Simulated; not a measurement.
For crystalline benzene C₆H₆ (Pbca), LDA (plane waves, PAW) gives, with formation enthalpies taken from static-lattice energies against graphite and H₂ gas, without zero-point or thermal terms:

* **volume per atom**: 8.50 Å³/atom
* **formation enthalpy**: -0.041 eV/atom

Question: What does PBE0-D3(BJ) (PAW) give for the same quantities?

Answer: 
- equilibrium volume per atom: 9.32 Å³/atom (goes up by 9.6 %)
- formation enthalpy: -0.037 eV/atom (moves by +0.004 eV/atom)

For comparison: equilibrium volume per atom 9.88 Å³/atom (measured, temperature not stated, not corrected to a static lattice, from a published cell, pressure not stated; as tabulated in Pia et al. (2024), arXiv:2402.13059).

Changes are worked out from the printed values.

The benzene crystal is at each level's own relaxed cell; the graphite reference for PBE0-D3(BJ) is a single-point run, not relaxed at that level.

Caveats: without zero-point and thermal terms, the formation enthalpies can't be set directly against measured ones, which are positive for benzene; LDA has no dispersion term, though it tends to give short spacings of layers, chains or molecules (LDA); exact exchange on metals and semimetals, such as the graphite reference, is sensitive to the k mesh (PBE0-D3(BJ)), so the small change in formation enthalpy may not be significant. The program's density-functional and Hartree–Fock values are scalar-relativistic unless marked +SOC, with PAW data made under PBE.
